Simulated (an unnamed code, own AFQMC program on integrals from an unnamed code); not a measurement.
# CH2N (quartet): quantum Monte Carlo beside coupled cluster at scale of all distances = 1.735, cc-pVDZ

Aim: compute CH2N (quartet) with auxiliary-field quantum Monte Carlo on the same integrals as coupled cluster, and set the energies side by side.

Program: unnamed code, Gaussian basis, and an in-house AFQMC program on its integrals; all values are calculated. Level of theory: cc-pVDZ, frozen cores. These are calculated values, not measurements.

Plan: PBE (unrestricted); r2SCAN (unrestricted); PBE0 (unrestricted); B3LYP (unrestricted); wB97M-V (unrestricted); B2PLYP (unrestricted); CCSD(T) on UHF; CCSDT(Q) on UHF; Phaseless AFQMC, CISD trial on UHF; Phaseless AFQMC, single-determinant trial on UHF; CCSD(T) on ROHF; CCSDT(Q) on ROHF; Phaseless AFQMC, CISD trial on ROHF; Phaseless AFQMC, single-determinant trial on ROHF.

1 further run of the same task is left out (it didn't finish). Runs told in other sessions of the task aren't counted.

## Step 1: What is computed

The geometry derives from a PBE0/def2-TZVP stationary point (not a proven minimum). All distances are scaled together.

4 atoms, charge 0, spin multiplicity 4.

Atoms are counted from 1 here; the program's logs count them from 0.

No contacts short enough for the rule that draws bonds.

Geometry (Å):

| atom | x (Å) | y (Å) | z (Å) |
| --- | --- | --- | --- |
| N1 | -0.0547 | 0.0000 | 1.3455 |
| C2 | 0.1229 | 0.0000 | -1.2207 |
| H3 | -0.3523 | -1.6139 | -2.0760 |
| H4 | -0.3523 | 1.6139 | -2.0760 |

## Step 2: PBE (unrestricted)

in.yaml

```yaml
crystal:
  periodic: [false, false, false]
  atoms:
    - {symbol: N, position_ang: [-0.054654, 0.000001, 1.345549]}
    - {symbol: C, position_ang: [0.122863, -0.000001, -1.220721]}
    - {symbol: H, position_ang: [-0.352276, -1.613873, -2.076011]}
    - {symbol: H, position_ang: [-0.352277, 1.613868, -2.076015]}
basis:
  gaussian: {orbitals: cc-pVDZ}
magnetization: {spin_polarized: true, initial_magnetization: 3}
hamiltonian: {xc: {name: PBE}}
output: {orbitals: {seedname: orbitals}}
```

The run is started by

```sh
$ dft run in.yaml --threads 1 --pin off --events-out ev --progress --plain --max-ram 1382MiB
```

Standard output:

```text
Functional definition: PBE
  name "PBE"
  cite "Perdew, Burke & Ernzerhof, Phys. Rev. Lett. 77, 3865 (1996) doi:10.1103/PhysRevLett.77.3865"
  parent pbe
  parameter kappa = 0.804
  parameter beta = 0.06672455060314922
  exchange = pbe_x(kappa = kappa, mu = beta*pi^2/3)
  correlation = pbe_c(beta = beta)
494 factors; their error is unknown
mean field evaluation 1: about -2540.6251 eV, gradient 1.3e1 eV
mean field evaluation 2: about -2476.3348 eV, gradient 7.4e1 eV
mean field evaluation 4: about -2539.7113 eV, gradient 1.8e1 eV
mean field evaluation 8: about -2542.1709 eV, gradient 1.3e-1 eV
mean field evaluation 16: about -2542.1533 eV, gradient 1.5e-3 eV
mean field evaluation 32: about -2541.6596 eV, gradient 2.3e0 eV
mean field evaluation 64: about -2539.7397 eV, gradient 8.3e0 eV
mean field evaluation 96: about -2541.7445 eV, gradient 5.2e-1 eV
mean field -2542.15329299 eV, -93.4224103840 hartree, gradient 2.2e-5 eV, S^2 4.060425; 9 other end points of the search recorded, 0 dependent functions left out
reference -2542.15331717 eV, -93.4224112727 hartree; 9, 6 occupied and 29, 32 virtual orbitals, 494 factors
Total energy: -2542.15331717 eV, -93.4224112727 hartree
```

Run time: 5.5 s. Hardware: 1 thread of Intel Xeon Platinum 8259CL at 2.50GHz (Skylake/Cascade Lake), shared host.

From the report: ⟨S²⟩ of the determinant 4.060 (pure quartet: 3.75).

## Step 3: r2SCAN (unrestricted)

in.yaml: that of step 2 with these lines changed.

```diff
@@ -10,3 +10,2 @@
 magnetization: {spin_polarized: true, initial_magnetization: 3}
-hamiltonian: {xc: {name: PBE}}
-output: {orbitals: {seedname: orbitals}}
+hamiltonian: {xc: {name: r2SCAN}}
```

The command is unchanged.

Standard output, cut to the lines that bear on the results:

```text
Functional definition: r2SCAN
  name "r2SCAN"
  cite "Furness, Kaplan, Ning, Perdew & Sun, J. Phys. Chem. Lett. 11, 8208 (2020) doi:10.1021/acs.jpclett.0c02405"
  cite "Furness, Kaplan, Ning, Perdew & Sun, J. Phys. Chem. Lett. 11, 9248 (2020) doi:10.1021/acs.jpclett.0c03077"
  parent r2scan
[...]
494 factors; their error is unknown
[...]
mean field -2544.01396491 eV, -93.4907888159 hartree, gradient 1.1e-5 eV, S^2 4.367551; 9 other end points of the search recorded, 0 dependent functions left out
reference -2544.01397319 eV, -93.4907891201 hartree; 9, 6 occupied and 29, 32 virtual orbitals, 494 factors
Total energy: -2544.01397319 eV, -93.4907891201 hartree
```

Wall time 25 s (1 thread of Intel Xeon Platinum 8259CL at 2.50GHz (Skylake/Cascade Lake), shared host).

From the report: ⟨S²⟩ of the determinant 4.368 (pure quartet: 3.75). The determinant of r2SCAN (⟨S²⟩ 4.37) is far from a pure spin state, so its energy mixes those of several spin states; that is harmless only where they are near-degenerate.

## Step 4: PBE0 (unrestricted)

in.yaml: that of step 3 with these lines changed.

```diff
@@ -10,2 +10,3 @@
 magnetization: {spin_polarized: true, initial_magnetization: 3}
-hamiltonian: {xc: {name: r2SCAN}}
+hamiltonian: {xc: {name: PBE0}}
+output: {orbitals: {seedname: orbitals}}
```

Same command.

Standard output, cut to the lines that bear on the results:

```text
Functional definition: PBE0
  name "PBE0"
  cite "Adamo & Barone, J. Chem. Phys. 110, 6158 (1999) doi:10.1063/1.478522"
  cite "Perdew, Burke & Ernzerhof, Phys. Rev. Lett. 77, 3865 (1996) doi:10.1103/PhysRevLett.77.3865"
  parent pbe
[...]
361 factors; integrals over basis functions are off by at most 5.9e-4 eV
[...]
mean field -2542.01360642 eV, -93.4172769974 hartree, gradient 7.1e-6 eV, S^2 4.350559; 11 other end points of the search recorded, 0 dependent functions left out
reference -2542.01362510 eV, -93.4172776838 hartree; 9, 6 occupied and 29, 32 virtual orbitals, 361 factors
Total energy: -2542.01362510 eV, -93.4172776838 hartree
```

Wall time 8.5 s (1 thread of Intel Xeon Platinum 8259CL at 2.50GHz (Skylake/Cascade Lake), shared host).

From the report: ⟨S²⟩ of the determinant 4.351 (pure quartet: 3.75). The determinant of PBE0 (⟨S²⟩ 4.35) is far from a pure spin state, so its energy mixes those of several spin states; that is harmless only where they are near-degenerate.

## Step 5: B3LYP (unrestricted)

in.yaml: that of step 4 with these lines changed.

```diff
@@ -10,3 +10,2 @@
 magnetization: {spin_polarized: true, initial_magnetization: 3}
-hamiltonian: {xc: {name: PBE0}}
-output: {orbitals: {seedname: orbitals}}
+hamiltonian: {xc: {name: B3LYP}}
```

Same command.

Standard output, cut to the lines that bear on the results:

```text
Functional definition: B3LYP
  name "B3LYP"
  cite "Stephens, Devlin, Chabalowski & Frisch, J. Phys. Chem. 98, 11623 (1994) doi:10.1021/j100096a001"
  cite "Becke, Phys. Rev. A 38, 3098 (1988) doi:10.1103/PhysRevA.38.3098"
  cite "Lee, Yang & Parr, Phys. Rev. B 37, 785 (1988) doi:10.1103/PhysRevB.37.785"
  cite "Vosko, Wilk & Nusair, Can. J. Phys. 58, 1200 (1980) doi:10.1139/p80-159"
[...]
361 factors; integrals over basis functions are off by at most 5.9e-4 eV
[...]
mean field -2545.41135636 eV, -93.5421420044 hartree, gradient 8.3e-6 eV, S^2 4.185140; 6 other end points of the search recorded, 0 dependent functions left out
reference -2545.41155122 eV, -93.5421491654 hartree; 9, 6 occupied and 29, 32 virtual orbitals, 361 factors
Total energy: -2545.41155122 eV, -93.5421491654 hartree
```

Run time: 4.8 s. Hardware: 1 thread of Intel Xeon Platinum 8259CL at 2.50GHz (Skylake/Cascade Lake), shared host.

From the report: ⟨S²⟩ of the determinant 4.185 (pure quartet: 3.75).

## Step 6: wB97M-V (unrestricted)

in.yaml: that of step 5 with these lines changed.

```diff
@@ -10,2 +10,3 @@
 magnetization: {spin_polarized: true, initial_magnetization: 3}
-hamiltonian: {xc: {name: B3LYP}}
+hamiltonian: {xc: {name: wB97M-V}}
+output: {orbitals: {seedname: orbitals}}
```

Launched as before.

Standard output, cut to the lines that bear on the results:

```text
Functional definition: wB97M-V
  name "wB97M-V"
  cite "Mardirossian & Head-Gordon, J. Chem. Phys. 144, 214110 (2016) doi:10.1063/1.4952647"
  cite "Becke, J. Chem. Phys. 107, 8554 (1997) doi:10.1063/1.475007"
  cite "Vydrov & Van Voorhis, J. Chem. Phys. 133, 244103 (2010) doi:10.1063/1.3521275"
  # Of w^i u^j: cxij and so on, Table III.
[...]
  gx(w, u) = 1 - cx + cx01*u + cx10*w
  gss(w, u) = css00 + css04*u^4 + css10*w + css20*w^2 + css43*w^4*u^3
  gos(w, u) = cos00 + cos10*w + (cos20 + cos21*u)*w^2 + (cos60 + cos61*u)*w^6
[...]
      + integral(e_c_pw_mod_opposite_spin*gos(b97_w_opposite, b97_u_opposite)) + vv10(b, c)
361 factors; integrals over basis functions are off by at most 5.9e-4 eV
109 factors; integrals over basis functions are off by at most 2.0e-5 eV
[...]
mean field -2543.87446204 eV, -93.4856621799 hartree, gradient 2.7e-5 eV, S^2 4.155445; 5 other end points of the search recorded, 0 dependent functions left out
reference -2543.87449053 eV, -93.4856632268 hartree; 9, 6 occupied and 29, 32 virtual orbitals, 361 factors
Total energy: -2543.87449053 eV, -93.4856632268 hartree
```

Wall time 13 s (1 thread of Intel Xeon Platinum 8259CL at 2.50GHz (Skylake/Cascade Lake), shared host).

From the report: ⟨S²⟩ of the determinant 4.155 (pure quartet: 3.75).

## Step 7: B2PLYP (unrestricted)

in.yaml: that of step 6 with these lines changed.

```diff
@@ -10,3 +10,3 @@
 magnetization: {spin_polarized: true, initial_magnetization: 3}
-hamiltonian: {xc: {name: wB97M-V}}
-output: {orbitals: {seedname: orbitals}}
+hamiltonian: {xc: {name: B2PLYP}}
+correlation: {electrons: outside_noble_gas}
```

Same command.

Standard output, cut to the lines that bear on the results:

```text
Functional definition: B2PLYP
  name "B2PLYP"
  cite "Grimme, J. Chem. Phys. 124, 034108 (2006) doi:10.1063/1.2148954"
  cite "Becke, Phys. Rev. A 38, 3098 (1988) doi:10.1103/PhysRevA.38.3098"
  cite "Lee, Yang & Parr, Phys. Rev. B 37, 785 (1988) doi:10.1103/PhysRevB.37.785"
[...]
361 factors; integrals over basis functions are off by at most 5.9e-4 eV
[...]
mean field -2540.93054657 eV, -93.3774752817 hartree, gradient 4.7e-6 eV, S^2 4.838077; 6 other end points of the search recorded, 0 dependent functions left out
2 core orbitals not correlated: weight in the atoms' cores, before any rotation towards them, 1.000 or more for the frozen orbitals, at most 0.000 for the correlated occupied ones
reference -2540.93067328 eV, -93.3774799385 hartree; 7, 4 occupied and 29, 32 virtual orbitals, 361 factors
second order -5.62550130 eV of doubles, -0.00000000 eV of singles
Total energy: -2542.44955863 eV, -93.4332979456 hartree
```

It took 6.5 s on 1 thread of Intel Xeon Platinum 8259CL at 2.50GHz (Skylake/Cascade Lake), shared host.

From the report: ⟨S²⟩ of the determinant 4.838 (pure quartet: 3.75). The determinant of B2PLYP (⟨S²⟩ 4.84) is far from a pure spin state, so its energy mixes those of several spin states; that is harmless only where they are near-degenerate.

## Step 8: CCSD(T) on UHF

in.yaml: that of step 7 with these lines changed.

```diff
@@ -10,3 +10,2 @@
 magnetization: {spin_polarized: true, initial_magnetization: 3}
-hamiltonian: {xc: {name: B2PLYP}}
-correlation: {electrons: outside_noble_gas}
+correlation: {method: ccsd_t, electrons: outside_noble_gas, hamiltonian_folder: ham}
```

Same command.

Standard output, cut to the lines that bear on the results:

```text
Functional definition: HF
  name "HF"
  cite "Fock, Z. Phys. 61, 126 (1930) doi:10.1007/BF01340294"
  parent pbe
[...]
361 factors; integrals over basis functions are off by at most 5.9e-4 eV
[...]
mean field -2533.15663657 eV, -93.0917893587 hartree, gradient 1.7e-6 eV, S^2 5.289293; 24 other end points of the search recorded, 0 dependent functions left out
determinant -2533.15663657 eV, -93.0917893587 hartree, with singles and doubles -2538.75374572 eV, -93.2974793260 hartree
determinant -2533.07946693 eV, -93.0889534269 hartree, with singles and doubles -2538.82732232 eV, -93.3001832163 hartree
determinant -2532.98471757 eV, -93.0854714520 hartree, with singles and doubles -2538.39716779 eV, -93.2843753289 hartree
determinant -2532.81978850 eV, -93.0794104204 hartree, with singles and doubles -2538.57504578 eV, -93.2909122243 hartree
[...]
determinant -2533.15663657 eV, -93.0917893587 hartree, with singles and doubles -2538.95581058 eV, -93.3049050727 hartree
determinant -2533.07946693 eV, -93.0889534269 hartree, with singles and doubles -2538.99949439 eV, -93.3065104232 hartree
determinant -2532.98471757 eV, -93.0854714520 hartree, with singles and doubles -2538.44151690 eV, -93.2860051288 hartree
determinant -2532.81978850 eV, -93.0794104204 hartree, with singles and doubles -2538.99943154 eV, -93.3065081135 hartree
2 core orbitals not correlated: weight in the atoms' cores, before any rotation towards them, 1.000 or more for the frozen orbitals, at most 0.000 for the correlated occupied ones
reference -2533.07946693 eV, -93.0889534269 hartree; 7, 4 occupied and 29, 32 virtual orbitals, 361 factors
second order -3.89302952 eV of doubles, -0.00000000 eV of singles
cycle   1  -5.92002709 eV  change    3.7e-7 eV  update   8.7e-6
[...]
cycle   9  -5.91999819 eV  change    2.9e-6 eV  update   8.5e-7
perturbative correction -0.23911463 eV, -0.0087873005 hartree
Total energy: -2539.23857975 eV, -93.3152966482 hartree
```

Wall time 23 s (1 thread of Intel Xeon Platinum 8259CL at 2.50GHz (Skylake/Cascade Lake), shared host).

From the report: ⟨S²⟩ of the determinant 5.172 (pure quartet: 3.75); correlation -6.1591 eV; T1 0.121; largest double amplitude 0.16. The determinant of CCSD(T) (⟨S²⟩ 5.17) is far from a pure spin state, so its energy mixes those of several spin states; high orders of coupled cluster remove much of that, low ones don't.

This run also writes the integrals to the folder ham.

## Step 9: CCSDT(Q) on UHF

in.yaml: that of step 8 with these lines changed.

```diff
@@ -10,2 +10,2 @@
 magnetization: {spin_polarized: true, initial_magnetization: 3}
-correlation: {method: ccsd_t, electrons: outside_noble_gas, hamiltonian_folder: ham}
+correlation: {method: ccsdt_q, electrons: outside_noble_gas}
```

The command is unchanged.

Standard output, cut to the lines that bear on the results:

```text
Functional definition: HF
  name "HF"
  cite "Fock, Z. Phys. 61, 126 (1930) doi:10.1007/BF01340294"
  parent pbe
[...]
669 factors; integrals over basis functions are off by at most 1.8e-7 eV
[...]
mean field -2533.15669838 eV, -93.0917916302 hartree, gradient 1.7e-6 eV, S^2 5.289292; 24 other end points of the search recorded, 0 dependent functions left out
determinant -2533.15669838 eV, -93.0917916302 hartree, with singles and doubles -2538.75380837 eV, -93.2974816285 hartree
determinant -2533.07950799 eV, -93.0889549357 hartree, with singles and doubles -2538.82737009 eV, -93.3001849718 hartree
determinant -2532.98477017 eV, -93.0854733851 hartree, with singles and doubles -2538.39722877 eV, -93.2843775699 hartree
determinant -2532.81986738 eV, -93.0794133194 hartree, with singles and doubles -2538.57512493 eV, -93.2909151332 hartree
[...]
determinant -2533.15669838 eV, -93.0917916302 hartree, with singles and doubles -2538.95587851 eV, -93.3049075691 hartree
determinant -2533.07950799 eV, -93.0889549357 hartree, with singles and doubles -2538.99955326 eV, -93.3065125867 hartree
determinant -2532.98477017 eV, -93.0854733851 hartree, with singles and doubles -2538.44163177 eV, -93.2860093502 hartree
determinant -2532.81986738 eV, -93.0794133194 hartree, with singles and doubles -2538.99948656 eV, -93.3065101353 hartree
2 core orbitals not correlated: weight in the atoms' cores, before any rotation towards them, 1.000 or more for the frozen orbitals, at most 0.000 for the correlated occupied ones
reference -2533.07950799 eV, -93.0889549357 hartree; 7, 4 occupied and 29, 32 virtual orbitals, 669 factors
second order -3.89303838 eV of doubles, -0.00000000 eV of singles
cycle   1  -4.71939888 eV  change   -8.3e-1 eV  update   8.7e-2
[...]
cycle  80  -6.33378132 eV  change    6.4e-7 eV  update   4.2e-7
perturbative correction -0.03695853 eV, -0.0013582009 hartree
Total energy: -2539.45024784 eV, -93.3230753069 hartree
```

Wall time 1.8 min (1 thread of Intel Xeon Platinum 8259CL at 2.50GHz (Skylake/Cascade Lake), shared host); peak memory 0.35 GiB.

From the report: ⟨S²⟩ of the determinant 5.172 (pure quartet: 3.75); correlation -6.3707 eV; T1 0.138; largest double amplitude 0.19. The determinant of CCSDT(Q) (⟨S²⟩ 5.17) is far from a pure spin state, so its energy mixes those of several spin states; high orders of coupled cluster remove much of that, low ones don't.

## Step 10: Phaseless AFQMC, CISD trial on UHF

It reads the integrals that the CCSD(T) run on this determinant wrote.

The run is started by

```sh
$ afqmc ham --method phaseless --trial cisd --walkers 60 --populations 1 --least-time 40 --time-step 0.005 --steps-per-block 50 --equilibration-blocks 40 --max-blocks 300 --target-error 0.0008 --factor-cut 1e-05 --start spin_pure --seed 9727 --release-times 0.24,0.51,0.99,1.62,2.4 --release-step 0.03 --release-every 4 --taylor-order 6
```

Standard output:

```text
orbitals 36  electrons 7 4  factors 234 of 361
reference energy -93.08895343 Eh
CCSD correlation -0.21755508 Eh in 31 cycles, weight of the determinant in the CISD state 0.5834
energy of the start -93.227479 Eh
 block  time / (1/Eh)  mean weight  energy / Eh
     1     0.250  0.9990  -93.267424
     2     0.500  1.0006  -93.282562
     3     0.750  1.0008  -93.297343
     4     1.000  1.0012  -93.297375
     5     1.250  1.0017  -93.292812
     6     1.500  0.9998  -93.302085
     7     1.750  1.0003  -93.310714
     8     2.000  1.0004  -93.315865
     9     2.250  0.9991  -93.313093
    10     2.500  0.9990  -93.317532
    17     4.250  0.9998  -93.313223
    25     6.250  1.0006  -93.304926
    33     8.250  1.0004  -93.312423
    41    10.250  1.0016  -93.317780
    49    12.250  1.0013  -93.304865
    57    14.250  0.9985  -93.317041
    65    16.250  1.0011  -93.322246
    73    18.250  0.9996  -93.338587
    81    20.250  0.9987  -93.328519
    89    22.250  0.9987  -93.322491
    97    24.250  0.9973  -93.302082
   105    26.250  0.9987  -93.312555
   113    28.250  1.0006  -93.330869
   121    30.250  1.0023  -93.320193
   129    32.250  1.0017  -93.320643
   137    34.250  1.0000  -93.312080
   145    36.250  0.9986  -93.319796
   153    38.250  0.9990  -93.294015
   161    40.250  0.9985  -93.323839
   169    42.250  0.9991  -93.298835
   177    44.250  0.9992  -93.322580
   185    46.250  1.0007  -93.309611
   193    48.250  0.9991  -93.318955
   201    50.250  1.0002  -93.309108
   209    52.250  0.9993  -93.311748
   217    54.250  1.0000  -93.320082
   225    56.250  0.9974  -93.326084
   233    58.250  1.0008  -93.327340
   241    60.250  1.0018  -93.320596
   249    62.250  1.0006  -93.315641
   257    64.250  0.9998  -93.310759
   265    66.250  1.0009  -93.312331
   273    68.250  1.0023  -93.315747
   281    70.250  0.9821  -93.316073
   289    72.250  1.0025  -93.306252
   297    74.250  1.0003  -93.315575
   305    76.250  0.9998  -93.319403
   313    78.250  1.0067  -93.321280
   321    80.250  0.9979  -93.313379
   329    82.250  0.9998  -93.329358
   337    84.250  1.0037  -93.327594
blocks merged  error / Eh  count
     1  0.000613  300
     2  0.000756  150
     4  0.000921  75
     8  0.001040  37
    16  0.001094  18
    32  0.001086  9
released: time / (1/Eh)  energy / Eh  error  mean overlap
  0.24  -93.320177  0.001333  0.9891
  0.51  -93.321727  0.001186  0.9821
  0.99  -93.321252  0.001949  0.9821
  1.62  -93.322106  0.002232  1.0003
  2.40  -93.322867  0.003388  0.9680
energy -93.318478 +/- 0.001094 Eh
```

Hardware: 1 thread of Intel Xeon Platinum 8259CL at 2.50GHz (Skylake/Cascade Lake), shared host.

Energy -2539.3252 ± 0.0298 eV. Caveats: constraint bias not in the error.

## Step 11: Phaseless AFQMC, single-determinant trial on UHF

It reads the integrals that the CCSD(T) run on this determinant wrote.

The run is started by

```sh
$ afqmc ham --method phaseless --trial hf --walkers 120 --populations 1 --least-time 40 --time-step 0.005 --steps-per-block 20 --equilibration-blocks 160 --max-blocks 600 --target-error 0.0024000000000000002 --factor-cut 1e-05 --start spin_pure --seed 2666 --taylor-order 6
```

Standard output:

```text
orbitals 36  electrons 7 4  factors 234 of 361
reference energy -93.08895343 Eh
CCSD correlation -0.21755508 Eh in 31 cycles, weight of the determinant in the CISD state 0.5834
energy of the start -93.113625 Eh
 block  time / (1/Eh)  mean weight  energy / Eh
     1     0.100  1.0009  -93.158224
     2     0.200  1.0024  -93.187028
     3     0.300  1.0001  -93.210185
     4     0.400  1.0000  -93.228275
     5     0.500  0.9987  -93.248590
     6     0.600  1.0016  -93.248104
     7     0.700  1.0008  -93.268717
     8     0.800  0.9995  -93.272600
     9     0.900  1.0007  -93.275829
    10     1.000  0.9991  -93.286469
    15     1.500  0.9997  -93.310334
    29     2.900  1.0014  -93.321315
    43     4.300  1.0022  -93.316245
    57     5.700  1.0012  -93.321548
    71     7.100  1.0016  -93.316260
    85     8.500  1.0012  -93.321197
    99     9.900  0.9970  -93.324188
   113    11.300  0.9982  -93.333385
   127    12.700  1.0004  -93.284712
   141    14.100  0.9997  -93.317248
   155    15.500  0.9994  -93.318607
   169    16.900  1.0004  -93.309972
   183    18.300  1.0000  -93.324986
   197    19.700  0.9990  -93.302213
   211    21.100  1.0014  -93.348562
   225    22.500  0.9999  -93.284149
   239    23.900  1.0007  -93.294483
   253    25.300  1.0013  -93.341119
   267    26.700  1.0014  -93.326171
   281    28.100  0.9996  -93.318908
   295    29.500  1.0001  -93.348874
   309    30.900  1.0014  -93.295866
   323    32.300  1.0002  -93.301539
   337    33.700  1.0001  -93.305749
   351    35.100  0.9983  -93.315125
   365    36.500  0.9992  -93.342625
   379    37.900  0.9991  -93.302874
   393    39.300  1.0012  -93.328697
   407    40.700  1.0006  -93.306713
   421    42.100  1.0002  -93.301377
   435    43.500  0.9995  -93.326791
   449    44.900  1.0015  -93.337365
   463    46.300  1.0000  -93.315856
   477    47.700  1.0002  -93.325675
   491    49.100  1.0026  -93.314715
   505    50.500  1.0000  -93.313832
   519    51.900  0.9997  -93.319352
   533    53.300  0.9991  -93.307348
   547    54.700  1.0004  -93.327355
blocks merged  error / Eh  count
     1  0.000807  400
     2  0.001080  200
     4  0.001431  100
     8  0.001750  50
    16  0.001893  25
    32  0.002281  12
energy -93.316843 +/- 0.001893 Eh
```

Hardware: 1 thread of Intel Xeon Platinum 8259CL at 2.50GHz (Skylake/Cascade Lake), shared host.

Energy -2539.2807 ± 0.0515 eV. Caveats: constraint bias not in the error. The error still grows with block length (0.0476 to 0.0621 eV), so the bar may be too small.

(Part 1 of 2 ends here.)
